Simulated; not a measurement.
According to the unnamed program at the PBE level (PAW), CoPt in the L1₀ or tetragonal B2 structure (P4/mmm) relaxes to a = 2.693 Å, c = 3.727 Å. Co has 12 nearest neighbours from 2.66 Å (cuboctahedral); Pt has 12 nearest neighbours from 2.66 Å (cuboctahedral). Against the elements it lies at -0.088 eV/atom, with no fitted shifts.

Electronic character: metallic (no gap). The magnetic state found is ferromagnetic. The net moment is 1.13 μB per atom.

An equation-of-state fit gives a bulk modulus of 217 GPa.

Measured, for comparison: c (Å) 3.707 [temperature not stated; as given in S Karoui, H Amara, B Legrand et al., Journal of Physics Condensed Matter (2013), arXiv:1204.5845] against 3.727. The calculation is for a static lattice.

The PBE relaxation kept the symmetry of its start. Spin order of the final state: ferromagnetic, chosen from 5 collinear starts compared on coarse meshes (ties went to the first, and starts can fall back to one state), not a proven ground state. Textbook magnetic order: ferromagnetic. Axis ratios of metals converge slowly with the k-mesh, so a and c are less sure than the volume. The references are the lowest solids computed at this level, not always the standard phases. Scalar-relativistic: spin–orbit coupling is off unless named, which matters more the heavier the elements.

Potentials: the earlier of the program's two PAW sets.
